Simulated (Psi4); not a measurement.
# S2O (Disulfur monoxide) at TPSSh/def2-TZVP

Aim: the vertical ionisation energy of S2O (Disulfur monoxide) at TPSSh/def2-TZVP, from 2 runs. 

The results are computed with Psi4 1.11.

**What was measured.**

From NIST CCCBDB, for the gas: dipole moment 1.47 D.

The results are compared with them further down.

### Step 1. Starting point

S2O has 3 atoms, charge 0, and is taken as a singlet. As SMILES, `O=S=S`. The shape is that of a PBE0-D4/def2-TZVP optimisation.

Bond lengths: O1–S2 1.453 Å, S2–S3 1.880 Å. Angles: O1–S2–S3 117.8°.

### Step 2. The energy at TPSSh/def2-TZVP

The input, job.py:

```python
import psi4

psi4.set_memory('2200 MB')
psi4.set_num_threads(1)
psi4.set_output_file('run.log', False)

geom = psi4.geometry("""
0 1
O      0.85345701     2.27526805     0.93195623
S      0.99989189    -0.38835762     0.28145581
S     -1.85333000    -1.88691043    -1.21341204
units au
symmetry c1
""")

psi4.set_options({
    'basis': 'def2-TZVP',
    'puream': True,
    'e_convergence': 1e-09,
    'd_convergence': 1e-08,
    'scf_type': 'pk',
    'dft_radial_points': 99,
    'dft_spherical_points': 590,
})

result, w = psi4.energy('tpssh', return_wfn=True)
print(f'tpssh energy: {result:.10f} Eh')
```

Command:

```sh
$ python job.py
```

run.log:

```text
[...]
  Running in c1 symmetry.
[...]
  Nuclear repulsion =  142.341724245657048
[...]
  Multiplicity = 1
[...]
  Nalpha       = 20
  Nbeta        = 20
[...]
    Number of basis functions: 105
[...]
   @RKS iter   1:  -871.49213657554719    1.50162e-01   7.35321e-03 ADIIS/DIIS
[...]
   @RKS iter  13:  -871.67979131132859   -2.61480e-12   3.50576e-09 DIIS
[...]
    Orbital Energies [Eh]
    ---------------------
    Doubly Occupied:
       1A    -88.862003     2A    -88.746056     3A    -19.099312
       4A     -7.994716     5A     -7.893652     6A     -5.944133
       7A     -5.943321     8A     -5.938264     9A     -5.842472
      10A     -5.841824    11A     -5.834884    12A     -1.067846
      13A     -0.799676    14A     -0.588264    15A     -0.447585
      16A     -0.442282    17A     -0.439241    18A     -0.308000
      19A     -0.296553    20A     -0.273801
[...]
  @RKS Final Energy:  -871.67979131132859
   => Energetics <=
    Nuclear Repulsion Energy =            142.3417242456570477
    One-Electron Energy =               -1485.9256813294903168
    Two-Electron Energy =                 526.1035994170827053
    DFT Exchange-Correlation Energy =     -54.1994336445780789
    Empirical Dispersion Energy =           0.0000000000000000
    VV10 Nonlocal Energy =                  0.0000000000000000
    Total Energy =                       -871.6797913113285858
[...]
 Multipole Moments:
 ------------------------------------------------------------------------------------
     Multipole            Electronic (a.u.)      Nuclear  (a.u.)        Total (a.u.)
 ------------------------------------------------------------------------------------
 L = 1.  Multiply by 2.5417464519 to convert [e a0] to [Debye]
 Dipole X            :          0.1263988           -0.0060304            0.1203684
 Dipole Y            :         -0.5222457           -0.0124971           -0.5347427
 Dipole Z            :         -0.0000000            0.0000000           -0.0000000
 Magnitude           :                                                    0.5481226
[...]
```

Standard output:

```text
tpssh energy: -871.6797913113 Eh
```

It took 49 s on 1 thread of Intel Xeon at 2.50GHz (Skylake/Cascade Lake), shared host; peak memory 0.94 GiB.

### Step 3. The doublet cation at the same level

The input, os2.inp:

```
memory 2200 MB

molecule {
  1 2
  O      0.451630     1.204020     0.493170
  S      0.529120    -0.205510     0.148940
  S     -0.980740    -0.998510    -0.642110
  units angstrom
  symmetry c1
  no_reorient
  no_com
}

set {
  basis def2-TZVP
  reference uks
  puream true
  e_convergence 1e-09
  d_convergence 1e-08
  scf_type pk
  dft_radial_points 99
  dft_spherical_points 590
  maxiter 100
}

result, w = energy("tpssh", return_wfn=True)
```

Command:

```sh
$ psi4 -n 1 os2.inp os2.out
```

os2.out:

```text
[...]
  Running in c1 symmetry.
[...]
  Nuclear repulsion =  142.341724241183584
[...]
  Multiplicity = 2
[...]
  Nalpha       = 20
  Nbeta        = 19
[...]
    Number of basis functions: 105
[...]
   @UKS iter   1:  -871.10850642587695    5.33793e-01   6.95561e-03 DIIS/ADIIS
[...]
   @UKS iter  19:  -871.29556723019141   -2.72848e-12   3.83678e-09 DIIS
[...]
   @S^2 Observed:                7.624545766E-01
[...]
    Orbital Energies [Eh]
    ---------------------
    Alpha Occupied:
       1A    -89.143331     2A    -89.080033     3A    -19.381148
       4A     -8.276856     5A     -8.222991     6A     -6.225725
       7A     -6.225194     8A     -6.221134     9A     -6.177655
      10A     -6.167869    11A     -6.166350    12A     -1.338509
      13A     -1.102623    14A     -0.875054    15A     -0.725925
      16A     -0.709616    17A     -0.703440    18A     -0.596981
      19A     -0.584859    20A     -0.564175
    Alpha Virtual:
      21A     -0.425703    22A     -0.282689    23A     -0.252594
      24A     -0.088739    25A     -0.072934    26A     -0.051136
[...]
  @UKS Final Energy:  -871.29556723019141
   => Energetics <=
    Nuclear Repulsion Energy =            142.3417242411835844
    One-Electron Energy =               -1474.3144427137519870
    Two-Electron Energy =                 514.5789975863152677
    DFT Exchange-Correlation Energy =     -53.9018463439382174
    Empirical Dispersion Energy =           0.0000000000000000
    VV10 Nonlocal Energy =                  0.0000000000000000
    Total Energy =                       -871.2955672301914092
[...]
 Multipole Moments:
 ------------------------------------------------------------------------------------
     Multipole            Electronic (a.u.)      Nuclear  (a.u.)        Total (a.u.)
 ------------------------------------------------------------------------------------
 L = 1.  Multiply by 2.5417464519 to convert [e a0] to [Debye]
 Dipole X            :          6.4022803           -6.8273537           -0.4250734
 Dipole Y            :         16.8835021          -18.2021444           -1.3186423
 Dipole Z            :          6.9422727           -7.4556499           -0.5133771
 Magnitude           :                                                    1.4775185
[...]
```

Run time: 96 s. Hardware: 1 thread of Intel Xeon at 2.50GHz (Skylake/Cascade Lake), shared host; peak memory 0.95 GiB.

### Step 4. Results

Level: TPSSh/def2-TZVP.

| quantity | value |
| --- | --- |
| singlet S2O: total energy | -871.67979 Eh |
| singlet S2O: dipole moment | 1.39 D |
| singlet S2O: HOMO energy | -7.45 eV |
| singlet S2O: LUMO energy | -4.35 eV |
| singlet S2O: HOMO–LUMO gap | 3.10 eV |
| doublet cation: total energy | -871.29557 Eh |
| doublet cation: HOMO energy (highest over α and β) | -15.21 eV |
| doublet cation: LUMO energy (lowest over α and β) | -13.41 eV |
| doublet cation: ⟨S²⟩ | 0.762 |
| vertical ionisation energy (to the doublet cation) | 10.455 eV |

What this shows: The vertical ionisation energy comes to 10.46 eV (241 kcal/mol). The negative HOMO energy of the first species, 7.45 eV, lies 3.00 eV below that difference. At TPSSh/def2-TZVP: Experiment gives 1.47 D for the dipole moment (NIST CCCBDB), so the computed value is 0.08 D (5 %) too low.
